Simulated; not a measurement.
Molecule: dilithium, Li2 (charge 0, singlet). SMILES: [Li][Li]
Coordinates optimised at B3LYP-D3(BJ)/def2-TZVP:
```
Li
Li 1 2.7220
```
Charge 0, spin multiplicity 1.

Wanted: enthalpy of formation at 298 K, in kcal/mol. Conventions: non-relativistic; UHF or UKS for open shells; six Cartesian d functions in 6-31G* and its kin unless marked 5d; no spin-orbit coupling. First-principles rows: single points at B3LYP-D3(BJ) geometries, with unscaled harmonic terms from B3LYP/6-31G* at its own minima, enthalpies of formation by atomisation with measured atoms.

| species | coefficient | E at B3LYP/6-31G*, Eh | E at wB97M-V/def2-TZVPD, Eh | H(298 K) - E, kcal/mol |
|---|---|---|---|---|
| [Li][Li] | +1 | -15.01426 | -14.98074 | 2.80 |
| Li atom | -2 | -7.49098 | -7.47207 | - |

The atoms take no thermal term, since their enthalpies of formation at 0 K are used: the result is the sum of coefficient times E, plus the molecule's thermal term, plus number times (enthalpy of formation minus H(298) - H(0)) over the atoms. Measured values of the atoms (G2/97 table in ASE), kcal/mol:

| atom | number | enthalpy of formation of the gas at 0 K | H(298) - H(0) of the element's standard state |
|---|---|---|---|
| Li | 2 | 37.69 | 1.10 |

Measured values: G2/97 table in ASE (Curtiss et al.); they hold spin-orbit and core effects, anharmonicity.  Value to compare with, the measured value: 51.6 kcal/mol. 1 Eh = 627.5095 kcal/mol.

Compute it at each level from the table, and compare with the measured value.


- B3LYP/6-31G*: the sum of coefficient times E is -0.03230 Eh, or -20.27 kcal/mol; the thermal terms add 2.80; the atoms' measured terms add 73.18. Result: 55.7 kcal/mol. Its error against the measured value is 4.1 kcal/mol.
- wB97M-V/def2-TZVPD: the sum of coefficient times E is -0.03660 Eh, or -22.97 kcal/mol; the thermal terms add 2.80; the atoms' measured terms add 73.18. Result: 53.0 kcal/mol. Its error against the measured value is 1.4 kcal/mol.
